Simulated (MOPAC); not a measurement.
A run for MOPAC: PM3 on C2H6O (SMILES COC).

```
PM3 1SCF PRECISE CHARGE=0 THREADS=1
C2H6O

C     -1.16288316 1    -0.15186334 1     0.00026187 1
O      0.07034530 1    -0.78971978 1     0.24263969 1
C      1.17069839 1     0.06412563 1     0.02669525 1
H     -1.95025284 1    -0.87964861 1     0.19070042 1
H     -1.23867826 1     0.19406446 1    -1.03940830 1
H     -1.30551541 1     0.71194058 1     0.66344858 1
H      1.20460641 1     0.42090904 1    -1.01151196 1
H      2.07380990 1    -0.50744214 1     0.23547663 1
H      1.13786967 1     0.93763416 1     0.69169781 1
```

The log:

```
*******************************************************************************
 **                                                                           **
 **                              MOPAC v23.2.5                                **
 **                                                                           **
 *******************************************************************************
 ** MOPAC's Digital Object Identifier: https://doi.org/10.5281/zenodo.6511958 **
 **                                                                           **
 ** Please cite the open-source release paper for use of this MOPAC version:  **
 ** J. E. Moussa and J. J. P. Stewart (2026)                                  **
 ** MOPAC: An open-source semiempirical molecular orbital program             **
 ** J. Open Source Softw., 11(119), 8025, https://doi.org/10.21105/joss.08025 **
 *******************************************************************************

                              PM3 CALCULATION RESULTS

 *******************************************************************************
 *  PM3        - The PM3 Hamiltonian to be used
 *
 *
 *
 *                 CHARGE ON SYSTEM = 0
 *
 *
 *
 *  PRECISE    - TIGHTER CRITERIA TO BE USED
 *  1SCF       - DO 1 SCF AND THEN STOP
 *  THREADS=1  - MULTI-THREADING NOT USED
 *  T=         - A TIME OF 172800.0 SECONDS REQUESTED
 *  DUMP=N     - RESTART FILE WRITTEN EVERY 7200.0 SECONDS REQUESTED
 *******************************************************************************
PM3 1SCF PRECISE CHARGE=0 THREADS=1
 C2H6O

   ATOM   CHEMICAL          X               Y               Z
  NUMBER   SYMBOL      (ANGSTROMS)     (ANGSTROMS)     (ANGSTROMS)

     1       C         -1.16288316  *  -0.15186334  *   0.00026187  *
     2       O          0.07034530  *  -0.78971978  *   0.24263969  *
     3       C          1.17069839  *   0.06412563  *   0.02669525  *
     4       H         -1.95025284  *  -0.87964861  *   0.19070042  *
     5       H         -1.23867826  *   0.19406446  *  -1.03940830  *
     6       H         -1.30551541  *   0.71194058  *   0.66344858  *
     7       H          1.20460641  *   0.42090904  *  -1.01151196  *
     8       H          2.07380990  *  -0.50744214  *   0.23547663  *
     9       H          1.13786967  *   0.93763416  *   0.69169781  *



          CARTESIAN COORDINATES

    NO.       ATOM           X           Y           Z

     1         C         -1.1629     -0.1519      0.0003
     2         O          0.0703     -0.7897      0.2426
     3         C          1.1707      0.0641      0.0267
     4         H         -1.9503     -0.8796      0.1907
     5         H         -1.2387      0.1941     -1.0394
     6         H         -1.3055      0.7119      0.6634
     7         H          1.2046      0.4209     -1.0115
     8         H          2.0738     -0.5074      0.2355
     9         H          1.1379      0.9376      0.6917

  H: (PM3): J. J. P. STEWART, J. COMP. CHEM. 10, 209 (1989).
  C: (PM3): J. J. P. STEWART, J. COMP. CHEM. 10, 209 (1989).
  O: (PM3): J. J. P. STEWART, J. COMP. CHEM. 10, 209 (1989).

           Empirical Formula: C2 H6 O  =     9 atoms



      MOLECULAR POINT GROUP   :   C2v


      RHF CALCULATION, NO. OF DOUBLY OCCUPIED LEVELS = 10


 -------------------------------------------------------------------------------
 PM3 1SCF PRECISE CHARGE=0 THREADS=1
 C2H6O



     1SCF WAS SPECIFIED, SO BFGS WAS NOT USED
     SCF FIELD WAS ACHIEVED


                              PM3 CALCULATION
                                                       MOPAC v23.2.5 Linux




          FINAL HEAT OF FORMATION =        -47.76946 KCAL/MOL =    -199.86741 KJ/MOL


          COSMO AREA              =         88.20 SQUARE ANGSTROMS
          COSMO VOLUME            =         70.19 CUBIC ANGSTROMS

          IONIZATION POTENTIAL    =         10.704753 EV
          HOMO LUMO ENERGIES (EV) =        -10.705  3.100
          NO. OF FILLED LEVELS    =         10
          MOLECULAR WEIGHT        =         46.0688         POINT GROUP:  C2v

          MOLECULAR DIMENSIONS (Angstroms)

            Atom       Atom       Distance
            H     8    H     4     4.04149
            H     5    H     9     1.78204
            O     2    H     7     1.42385


          SCF CALCULATIONS        =          1





   ATOM   CHEMICAL          X               Y               Z
  NUMBER   SYMBOL      (ANGSTROMS)     (ANGSTROMS)     (ANGSTROMS)

     1       C         -1.16288316  *  -0.15186334  *   0.00026187  *
     2       O          0.07034530  *  -0.78971978  *   0.24263969  *
     3       C          1.17069839  *   0.06412563  *   0.02669525  *
     4       H         -1.95025284  *  -0.87964861  *   0.19070042  *
     5       H         -1.23867826  *   0.19406446  *  -1.03940830  *
     6       H         -1.30551541  *   0.71194058  *   0.66344858  *
     7       H          1.20460641  *   0.42090904  *  -1.01151196  *
     8       H          2.07380990  *  -0.50744214  *   0.23547663  *
     9       H          1.13786967  *   0.93763416  *   0.69169781  *

                             CARTESIAN COORDINATES

   1    C       -1.162883160    -0.151863340     0.000261870
   2    O        0.070345300    -0.789719780     0.242639690
   3    C        1.170698390     0.064125630     0.026695250
   4    H       -1.950252840    -0.879648610     0.190700420
   5    H       -1.238678260     0.194064460    -1.039408300
   6    H       -1.305515410     0.711940580     0.663448580
   7    H        1.204606410     0.420909040    -1.011511960
   8    H        2.073809900    -0.507442140     0.235476630
   9    H        1.137869670     0.937634160     0.691697810


           Empirical Formula: C2 H6 O  =     9 atoms



      MOLECULAR POINT GROUP   :   C2v


                  EIGENVALUES
 -38.69733 -28.04444 -25.66310 -17.00255 -16.61366 -16.59211 -13.38071 -12.92543
 -12.61832 -10.70475   3.09972   3.68208   3.95691   4.19210   4.28951   4.29001
   4.47946   5.88257


              NET ATOMIC CHARGES AND DIPOLE CONTRIBUTIONS

  ATOM NO.   TYPE          CHARGE      No. of ELECS.   s-Pop       p-Pop
    1          C           0.055142        3.9449     1.13169     2.81317
    2          O          -0.258828        6.2588     1.85098     4.40785
    3          C           0.055142        3.9449     1.13169     2.81317
    4          H           0.044818        0.9552     0.95518
    5          H           0.014727        0.9853     0.98527
    6          H           0.014726        0.9853     0.98527
    7          H           0.014727        0.9853     0.98527
    8          H           0.044818        0.9552     0.95518
    9          H           0.014727        0.9853     0.98527
 DIPOLE           X         Y         Z       TOTAL
 POINT-CHG.    -0.073     0.820    -0.252     0.861
 HYBRID        -0.036     0.403    -0.124     0.423
 SUM           -0.109     1.223    -0.376     1.284


          ATOMIC ORBITAL ELECTRON POPULATIONS

     Atom    s        px        py        pz
    1  C   1.13169   0.87183   0.96628   0.97506
    2  O   1.85098   1.13273   1.36995   1.90517
    3  C   1.13169   0.89669   0.94046   0.97602
    4  H   0.95518
    5  H   0.98527
    6  H   0.98527
    7  H   0.98527
    8  H   0.95518
    9  H   0.98527

 **********************
 *                    *
 * JOB ENDED NORMALLY *
 *                    *
 **********************




 == MOPAC DONE ==
```

The run finished.

Cost: about 0.04 core-seconds (a rough figure).
